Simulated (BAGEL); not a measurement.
**H2CO (SMILES C=O) at HF/def2-TZVPP (density fitting with qzvpp-jkfit)**

Aim: the vertical ionisation energy of H2CO at HF/def2-TZVPP (density fitting with qzvpp-jkfit), from 2 runs. 

Program for the calculation: BAGEL 1.2.2.

15 further runs of the same task are left out: 15 set aside as unsound or not needed.

**Experimental background.**

NIST CCCBDB quotes, for the gas: vertical ionisation energy 10.88 eV; dipole moment 2.33 D.

The runs below are set against these values where they give the same quantity.

### Step 1. Starting point

H2CO has 4 atoms, charge 0, and is taken as a singlet. As SMILES, `C=O`. Geometry: relaxed at PBE0-D4/def2-TZVP.

Bond lengths: C1–O2 1.195 Å, C1–H3 1.109 Å, C1–H4 1.109 Å. Angles: O2–C1–H3 122.0°, O2–C1–H4 122.0°, H3–C1–H4 116.0°.

### Step 2. The energy at HF/def2-TZVPP (density fitting with qzvpp-jkfit)

The input, input.json:

```json
{ "bagel" : [

{
  "title" : "molecule",
  "basis" : "tzvpp",
  "df_basis" : "qzvpp-jkfit",
  "angstrom" : "true",
  "geometry" : [
    { "atom" : "C", "xyz" : [      -0.002800,      -0.002200,      -0.003300 ] },
    { "atom" : "O", "xyz" : [       0.692000,       0.544400,       0.801300 ] },
    { "atom" : "H", "xyz" : [      -0.544800,       0.559700,      -0.790500 ] },
    { "atom" : "H", "xyz" : [      -0.144300,      -1.101900,      -0.007500 ] }
  ]
},

{
  "title" : "hf"
},

{
  "title" : "print",
  "file" : "orbitals.molden",
  "orbitals" : "true"
}

]}
```

On the command line:

```console
$ BAGEL_NUM_THREADS=1 BAGEL input.json > input.out
```

The program printed:

```text
* using 1 threads per process

  ===============================================================
  ===============================================================

  *** Geometry ***

  { "atom" : "C", "xyz" : [     -0.005291,     -0.004157,     -0.006236 ] },
  { "atom" : "O", "xyz" : [      1.307690,      1.028767,      1.514238 ] },
  { "atom" : "H", "xyz" : [     -1.029523,      1.057680,     -1.493829 ] },
  { "atom" : "H", "xyz" : [     -0.272687,     -2.082289,     -0.014173 ] },

  Number of auxiliary basis functions:      188

  Since a DF basis is specified, we compute 2- and 3-index integrals:
    o Being stored without compression. Storage requirement is 0.012 GB

  Number of basis functions:       90
  Number of electrons      :       16

    * METHOD: MOLECULE                             0.07

  *** RHF ***

  === Nuclear Repulsion ===
    31.4580731864

      * DIIS with orbital gradients will be used.

  === RHF iteration (tzvpp) ===
      0       -113.73861409          0.02705239           0.01
      1       -113.80520055          0.02331167           0.01
      2       -113.91611923          0.00195541           0.01
      3       -113.91740975          0.00070465           0.01
      4       -113.91755855          0.00023168           0.01
      5       -113.91760475          0.00008043           0.01
      6       -113.91760952          0.00001074           0.01
      7       -113.91760958          0.00000290           0.01
      8       -113.91760958          0.00000070           0.01
      9       -113.91760958          0.00000017           0.01
     10       -113.91760958          0.00000003           0.01
     11       -113.91760958          0.00000001           0.01
    * SCF iteration converged.

    * Permanent dipole moment:
           (    0.631207,     0.496526,     0.730948) a.u.

    * METHOD: HF                                   0.24

    * METHOD: PRINT                                0.02

  ===============================================================
```

It took 0.62 s on 1 thread of Intel Xeon 6975P-C (Granite Rapids), shared host.

### Step 3. The doublet cation

The input, input.json:

```json
{ "bagel" : [

{
  "title" : "molecule",
  "basis" : "tzvpp",
  "df_basis" : "qzvpp-jkfit",
  "angstrom" : true,
  "geometry" : [
    { "atom" : "C", "xyz" : [   -0.002800,   -0.002200,   -0.003300 ] },
    { "atom" : "O", "xyz" : [    0.692000,    0.544400,    0.801300 ] },
    { "atom" : "H", "xyz" : [   -0.544800,    0.559700,   -0.790500 ] },
    { "atom" : "H", "xyz" : [   -0.144300,   -1.101900,   -0.007500 ] }
  ]
},
{
  "title" : "uhf",
  "charge" : 1,
  "nopen" : 1
},
{
  "title" : "print",
  "file" : "orbitals.molden",
  "orbitals" : true
}

]}
```

On the command line:

```console
$ BAGEL_NUM_THREADS=1 BAGEL input.json > input.out
```

The program printed:

```text
* using 1 threads per process

  ===============================================================
  ===============================================================

  *** Geometry ***

  { "atom" : "C", "xyz" : [     -0.005291,     -0.004157,     -0.006236 ] },
  { "atom" : "O", "xyz" : [      1.307690,      1.028767,      1.514238 ] },
  { "atom" : "H", "xyz" : [     -1.029523,      1.057680,     -1.493829 ] },
  { "atom" : "H", "xyz" : [     -0.272687,     -2.082289,     -0.014173 ] },

  Number of auxiliary basis functions:      188

  Since a DF basis is specified, we compute 2- and 3-index integrals:
    o Being stored without compression. Storage requirement is 0.012 GB

  Number of basis functions:       90
  Number of electrons      :       16

    * METHOD: MOLECULE                             0.05

  *** Open-shell HF ***

  === Nuclear Repulsion ===
    31.4580731864

      * DIIS with orbital gradients will be used.

  === UHF iteration (tzvpp) ===
      0       -113.35663203          0.04905799           0.02
      1       -113.41667039          0.04898447           0.02
      2       -113.46015777          0.03964913           0.02
      3       -113.55566674          0.00531000           0.02
      4       -113.56595150          0.00279764           0.02
      5       -113.56972241          0.00067942           0.02
      6       -113.56994951          0.00013670           0.02
      7       -113.57002654          0.00004024           0.02
      8       -113.57006254          0.00002629           0.02
      9       -113.57007753          0.00002680           0.01
     10       -113.57008609          0.00002467           0.01
     11       -113.57011830          0.00001380           0.01
     12       -113.57012417          0.00000535           0.01
     13       -113.57012460          0.00000223           0.01
     14       -113.57012475          0.00000178           0.01
     15       -113.57012483          0.00000079           0.01
     16       -113.57012482          0.00000040           0.01
     17       -113.57012483          0.00000009           0.01
     18       -113.57012483          0.00000002           0.01
     19       -113.57012483          0.00000001           0.01
    * SCF iteration converged.

    * S^2 (UHF) is 0.7856

    * Permanent dipole moment:
           (    0.706897,     0.556146,     0.818584) a.u.

    * METHOD: UHF                                  0.39

    * METHOD: PRINT                                0.01

  ===============================================================
```

Wall time 0.64 s (1 thread of Intel Xeon 6975P-C (Granite Rapids), shared host).

### Step 4. Results

At HF/def2-TZVPP (density fitting with qzvpp-jkfit):

| quantity | value |
| --- | --- |
| singlet H2CO: total energy | -113.91761 Eh |
| singlet H2CO: dipole moment | 2.76 D |
| singlet H2CO: HOMO energy | -12.00 eV |
| singlet H2CO: LUMO energy | 3.05 eV |
| singlet H2CO: HOMO–LUMO gap | 15.04 eV |
| doublet cation: total energy | -113.57012 Eh |
| doublet cation: ⟨S²⟩ | 0.786 |
| vertical ionisation energy (to the doublet cation) | 9.456 eV |

What this shows: Removing an electron at fixed nuclei costs 9.46 eV (912 kJ/mol). The negative HOMO energy of the first species, 12.00 eV, lies 2.54 eV above that difference. The measured vertical value is 10.88 eV (NIST CCCBDB): this level is 1.42 eV (13 %) too low. At HF/def2-TZVPP: The measured dipole moment is 2.33 D (NIST CCCBDB); the computed value is 0.43 D (18 %) too high.
